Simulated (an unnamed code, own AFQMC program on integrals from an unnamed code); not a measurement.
# CN (doublet): AFQMC on the coupled-cluster ladder as a free ligand, def2-SVP, part 2 of 2

unnamed code, Gaussian basis, and an in-house AFQMC program on its integrals; all values are calculated; def2-SVP, frozen cores. Earlier steps stand in the parts before.

**9. CCSDT(Q) on UHF**

in.yaml reads:

```yaml
crystal:
  periodic: [false, false, false]
  atoms:
    - {symbol: C, position_ang: [0.345285, 1.907687, -0.328251]}
    - {symbol: N, position_ang: [0.033715, 2.955713, -0.736449]}
basis:
  gaussian: {orbitals: def2-SVP}
magnetization: {spin_polarized: true, initial_magnetization: 1}
correlation: {method: ccsdt_q, electrons: outside_noble_gas}
```

Started as:

```sh
dft run in.yaml --threads 1 --pin off --events-out ev --progress --plain --max-ram 24576MiB --backend cuda --devices 0, --max-vram 18GiB
```

Output, shortened:

```text
Functional definition: HF
  name "HF"
  cite "Fock, Z. Phys. 61, 126 (1930) doi:10.1007/BF01340294"
  parent pbe
[...]
496 factors; integrals over basis functions are off by at most 1.0e-7 eV
[...]
mean field -2506.95692199 eV, -92.1289676068 hartree, gradient 7.9e-7 eV, S^2 1.157330; 8 other end points of the search recorded, 0 dependent functions left out
determinant -2506.95692199 eV, -92.1289676068 hartree, with singles and doubles -2514.03492985 eV, -92.3890795978 hartree
determinant -2506.41260001 eV, -92.1089641429 hartree, with singles and doubles -2513.46032066 eV, -92.3679630997 hartree
determinant -2506.39364963 eV, -92.1082677293 hartree, with singles and doubles -2513.87368286 eV, -92.3831538801 hartree
determinant -2506.27649086 eV, -92.1039622239 hartree, with singles and doubles -2512.75962780 eV, -92.3422131121 hartree
determinant -2506.95692199 eV, -92.1289676068 hartree, with singles and doubles -2514.07050249 eV, -92.3903868683 hartree
determinant -2506.39364963 eV, -92.1082677293 hartree, with singles and doubles -2514.04821552 eV, -92.3895678371 hartree
2 core orbitals not correlated: weight in the atoms' cores, before any rotation towards them, 1.000 or more for the frozen orbitals, at most 0.000 for the correlated occupied ones
reference -2506.95692199 eV, -92.1289676068 hartree; 5, 4 occupied and 21, 22 virtual orbitals, 496 factors
second order -6.01756122 eV of doubles, -0.00000000 eV of singles
cycle   1  -6.15491338 eV  change   -1.4e-1 eV  update   1.2e-1
[...]
cycle  22  -7.51265990 eV  change   -1.0e-6 eV  update   2.8e-7
perturbative correction -0.05308836 eV, -0.0019509613 hartree
Total energy: -2514.52267025 eV, -92.4070037271 hartree
```

Run time: 6 s. Hardware: 1 × H100 (card shared with other runs) with 1 thread, shared host; peak host memory 1.5 GiB.

From the report: ⟨S²⟩ of the determinant 1.157 (pure doublet: 0.75); correlation -7.5657 eV; T1 0.097; largest double amplitude 0.12.

**10. CCSDTQ on UHF**

Edit in.yaml of step 9 so:

```diff
@@ -8,2 +8,2 @@
 magnetization: {spin_polarized: true, initial_magnetization: 1}
-correlation: {method: ccsdt_q, electrons: outside_noble_gas}
+correlation: {method: ccsdtq, electrons: outside_noble_gas}
```

The command is unchanged.

Output, shortened:

```text
Functional definition: HF
  name "HF"
  cite "Fock, Z. Phys. 61, 126 (1930) doi:10.1007/BF01340294"
  parent pbe
[...]
496 factors; integrals over basis functions are off by at most 1.0e-7 eV
[...]
mean field -2506.95692199 eV, -92.1289676068 hartree, gradient 7.9e-7 eV, S^2 1.157330; 8 other end points of the search recorded, 0 dependent functions left out
determinant -2506.95692199 eV, -92.1289676068 hartree, with singles and doubles -2514.03492985 eV, -92.3890795978 hartree
determinant -2506.41260001 eV, -92.1089641429 hartree, with singles and doubles -2513.46032066 eV, -92.3679630997 hartree
determinant -2506.39364963 eV, -92.1082677293 hartree, with singles and doubles -2513.87368286 eV, -92.3831538801 hartree
determinant -2506.27649086 eV, -92.1039622239 hartree, with singles and doubles -2512.75962780 eV, -92.3422131121 hartree
determinant -2506.95692199 eV, -92.1289676068 hartree, with singles and doubles -2514.07050249 eV, -92.3903868683 hartree
determinant -2506.39364963 eV, -92.1082677293 hartree, with singles and doubles -2514.04821552 eV, -92.3895678371 hartree
2 core orbitals not correlated: weight in the atoms' cores, before any rotation towards them, 1.000 or more for the frozen orbitals, at most 0.000 for the correlated occupied ones
reference -2506.95692199 eV, -92.1289676068 hartree; 5, 4 occupied and 21, 22 virtual orbitals, 496 factors
second order -6.01756122 eV of doubles, -0.00000000 eV of singles
cycle   1  -6.15491338 eV  change   -1.4e-1 eV  update   1.2e-1
[...]
cycle  24  -7.55044587 eV  change   -4.0e-7 eV  update   3.9e-7
Total energy: -2514.50736786 eV, -92.4064413746 hartree
```

Run time: 29 s. Hardware: 1 × H100 (card shared with other runs) with 1 thread, shared host; peak host memory 1.5 GiB.

From the report: ⟨S²⟩ of the determinant 1.157 (pure doublet: 0.75); correlation -7.5504 eV; T1 0.097; largest double amplitude 0.12.

**11. Phaseless AFQMC, CISD trial on UHF**

It reads the integrals that the CCSD(T) run on this determinant wrote.

Started as:

```sh
afqmc ham --method phaseless --trial cisd --walkers 4000 --populations 20 --least-time 60 --time-step 0.005 --steps-per-block 50 --equilibration-blocks 28 --max-blocks 4000 --target-error 0.00011 --factor-cut 1e-05 --start spin_pure --seed 8991 --release-times 0.24,0.5,1,1.5 --release-step 0.02 --release-every 3 --taylor-order 6
```

Output:

```text
orbitals 26  electrons 5 4  factors 190 of 288
reference energy -92.12896700 Eh
CCSD correlation -0.26141850 Eh in 15 cycles, weight of the determinant in the CISD state 0.7615
energy of the start -92.365858 Eh
 block  time / (1/Eh)  mean weight  energy / Eh
     1     0.250  1.0006  -92.379246
     2     0.500  1.0005  -92.388336
     3     0.750  1.0002  -92.393978
     4     1.000  1.0003  -92.396620
     5     1.250  0.9999  -92.397927
     6     1.500  1.0003  -92.400690
     7     1.750  1.0002  -92.401173
     8     2.000  1.0001  -92.402919
     9     2.250  1.0003  -92.404157
    10     2.500  1.0002  -92.404174
    19     4.750  1.0002  -92.405375
    28     7.000  1.0003  -92.404837
    37     9.250  0.9999  -92.403363
    46    11.500  1.0001  -92.405150
    55    13.750  0.9995  -92.403389
    64    16.000  0.9999  -92.405319
    73    18.250  1.0003  -92.405781
    82    20.500  1.0001  -92.404992
    91    22.750  0.9997  -92.405312
   100    25.000  1.0000  -92.402208
   109    27.250  1.0001  -92.405824
   118    29.500  0.9998  -92.405075
   127    31.750  1.0003  -92.405912
   136    34.000  1.0000  -92.406588
   145    36.250  0.9998  -92.403425
   154    38.500  1.0001  -92.404059
   163    40.750  1.0000  -92.404408
   172    43.000  1.0003  -92.404602
   181    45.250  1.0001  -92.408102
   190    47.500  1.0000  -92.405412
   199    49.750  1.0003  -92.404496
   208    52.000  0.9998  -92.402202
   217    54.250  0.9996  -92.404627
   226    56.500  0.9999  -92.404551
   235    58.750  0.9996  -92.406482
   244    61.000  1.0001  -92.406180
   253    63.250  1.0000  -92.405099
   262    65.500  0.9998  -92.405943
   271    67.750  1.0000  -92.404119
   280    70.000  0.9996  -92.406274
   289    72.250  1.0001  -92.405441
   298    74.500  1.0002  -92.408209
   307    76.750  1.0000  -92.405935
   316    79.000  1.0000  -92.406705
   325    81.250  0.9997  -92.406110
   334    83.500  0.9998  -92.406110
   343    85.750  1.0000  -92.403993
   352    88.000  1.0000  -92.406198
   361    90.250  1.0003  -92.403939
error from the spread of 20 populations
released: time / (1/Eh)  energy / Eh  error  mean overlap
  0.24  -92.405954  0.000076  1.0002
  0.50  -92.406636  0.000085  0.9995
  1.00  -92.407319  0.000136  0.9990
  1.50  -92.407281  0.000186  0.9993
energy -92.405342 +/- 0.000163 Eh
```

Energy -2514.4774 ± 0.0044 eV. Caveats: constraint bias not in the error.

**12. Phaseless AFQMC, single-determinant trial on UHF**

It reads the integrals that the CCSD(T) run on this determinant wrote.

Started as:

```sh
afqmc ham --method phaseless --trial hf --walkers 4000 --populations 20 --least-time 40 --time-step 0.005 --steps-per-block 20 --equilibration-blocks 112 --max-blocks 4000 --target-error 0.00054 --factor-cut 1e-05 --start spin_pure --seed 5259 --taylor-order 6
```

Output:

```text
orbitals 26  electrons 5 4  factors 190 of 288
reference energy -92.12896700 Eh
CCSD correlation -0.26141850 Eh in 15 cycles, weight of the determinant in the CISD state 0.7615
energy of the start -92.144211 Eh
 block  time / (1/Eh)  mean weight  energy / Eh
     1     0.100  1.0014  -92.211839
     2     0.200  1.0020  -92.257782
     3     0.300  1.0018  -92.290982
     4     0.400  1.0021  -92.311795
     5     0.500  1.0018  -92.330042
     6     0.600  1.0010  -92.344983
     7     0.700  1.0011  -92.352548
     8     0.800  1.0009  -92.362625
     9     0.900  1.0007  -92.370148
    10     1.000  1.0004  -92.377255
    16     1.600  1.0000  -92.393101
    31     3.100  0.9999  -92.406845
    46     4.600  1.0003  -92.406175
    61     6.100  0.9998  -92.391424
    76     7.600  0.9998  -92.405791
    91     9.100  0.9999  -92.401697
   106    10.600  0.9997  -92.399074
   121    12.100  0.9997  -92.408486
   136    13.600  1.0001  -92.411758
   151    15.100  1.0002  -92.412853
   166    16.600  1.0000  -92.406190
   181    18.100  0.9999  -92.412382
   196    19.600  1.0004  -92.411283
   211    21.100  1.0002  -92.416936
   226    22.600  1.0001  -92.410725
   241    24.100  1.0007  -92.422847
   256    25.600  1.0002  -92.405695
   271    27.100  1.0002  -92.408635
   286    28.600  1.0007  -92.423138
   301    30.100  1.0000  -92.413519
   316    31.600  1.0001  -92.413717
   331    33.100  0.9993  -92.411332
   346    34.600  1.0006  -92.407394
   361    36.100  1.0002  -92.416638
   376    37.600  0.9995  -92.402001
   391    39.100  1.0002  -92.412979
   406    40.600  0.9997  -92.416804
   421    42.100  0.9992  -92.417303
   436    43.600  0.9999  -92.410526
   451    45.100  1.0002  -92.411328
   466    46.600  0.9999  -92.418248
   481    48.100  0.9998  -92.404227
   496    49.600  1.0005  -92.418408
   511    51.100  0.9998  -92.417903
   526    52.600  1.0001  -92.417680
   541    54.100  1.0003  -92.412466
   556    55.600  1.0002  -92.405883
   571    57.100  1.0001  -92.416802
   586    58.600  0.9997  -92.413166
   601    60.100  0.9999  -92.419969
   616    61.600  1.0005  -92.409690
   631    63.100  1.0000  -92.414212
error from the spread of 20 populations
energy -92.412369 +/- 0.000883 Eh
```

Energy -2514.6687 ± 0.0240 eV. Caveats: constraint bias not in the error; error above the target.

**13. Free-projection AFQMC, CISD trial on UHF**

It reads the integrals that the CCSD(T) run on this determinant wrote.

Started as:

```sh
afqmc ham --method free --trial cisd --walkers 4000 --time-step 0.03 --max-blocks 4000 --target-error 0.00022 --factor-cut 1e-05 --seed 9562 --times 0,0.3,0.6,1.2,1.8,2.4,3.6,4.8,6 --taylor-order 8
```

Output:

```text
orbitals 26  electrons 5 4  factors 190 of 288
reference energy -92.12896700 Eh
CCSD correlation -0.26141850 Eh in 15 cycles, weight of the determinant in the CISD state 0.7615
repeat  energy at the last time / Eh  error
    10  -92.406964  0.001364
    20  -92.405815  0.000805
    30  -92.404991  0.000645
    40  -92.404944  0.000673
    50  -92.405194  0.000606
    60  -92.405618  0.000565
time / (1/Eh)  energy / Eh  error  mean overlap
  0.00  -92.390376  0.000079  1.3130
  0.30  -92.399532  0.000101  1.3150
  0.60  -92.402620  0.000110  1.3198
  1.20  -92.404846  0.000128  1.3255
  1.80  -92.405628  0.000144  1.3346
  2.40  -92.405709  0.000148  1.3455
  3.60  -92.406098  0.000236  1.3646
  4.80  -92.406078  0.000387  1.3738
  6.00  -92.405527  0.000540  1.4125
energy -92.405527 +/- 0.000540 Eh
```

Energy -2514.4825 ± 0.0147 eV. Caveats: remainder of the start not in the error; start is not spin pure; error above the target.

**14. All levels side by side**

On the UHF determinant, counted from CCSDTQ (a yardstick, not exact):

| level | energy (eV) | from CCSDTQ (kcal/mol) | statistical error (kcal/mol) |
| --- | --- | --- | --- |
| HF | -2506.9569 | +174.12 |  |
| MP2 | -2512.9745 | +35.35 |  |
| CCSD | -2514.0705 | +10.07 |  |
| CCSD(T) | -2514.4012 | +2.45 |  |
| CCSDT(Q) | -2514.5227 | -0.35 |  |
| CCSDTQ | -2514.5074 | 0.00 |  |
| Phaseless AFQMC, CISD trial, step 0.005, 4000 walkers | -2514.4774 | +0.69 | 0.10 |
| Phaseless AFQMC, single-determinant trial, step 0.005, 4000 walkers | -2514.6687 | -3.72 | 0.55 |
| Free-projection AFQMC, CISD trial, step 0.03, 4000 walkers | -2514.4825 | +0.57 | 0.34 |

The functionals' totals stand on their own zeros and serve differences with other points: PBE -2517.987 eV; r2SCAN -2519.419 eV; PBE0 -2517.753 eV; B3LYP -2520.821 eV; wB97M-V -2519.972 eV; B2PLYP -2518.545 eV.

**15. What came out**

This closing draws on all 2 parts.

| quantity | value |
| --- | --- |
| CCSD(T) on UHF from CCSDTQ | +2.45 kcal/mol |
| Phaseless AFQMC, CISD trial on UHF from CCSDTQ | +0.69 ± 0.10 kcal/mol |
| Phaseless AFQMC, single-determinant trial on UHF from CCSDTQ | -3.72 ± 0.55 kcal/mol |
| Free-projection AFQMC, CISD trial on UHF from CCSDTQ | +0.57 ± 0.34 kcal/mol |

What this shows: On UHF the phaseless walk with the CISD trial lies +0.69 kcal/mol from CCSDTQ, 7 times its error bar. A single-determinant trial moves the result by -4.41 kcal/mol. Free projection has no constraint; at the last time it gives +0.57 ± 0.34 kcal/mol, and from a start that isn't spin pure other spins can mix in. Error bars are statistical and leave out the constraint, the time step and what remains of the start.

Hardware used for the timed runs behind this: one NVIDIA H100 GPU (processor not recorded). Some GPUs were shared, and the unnamed code was a development build.
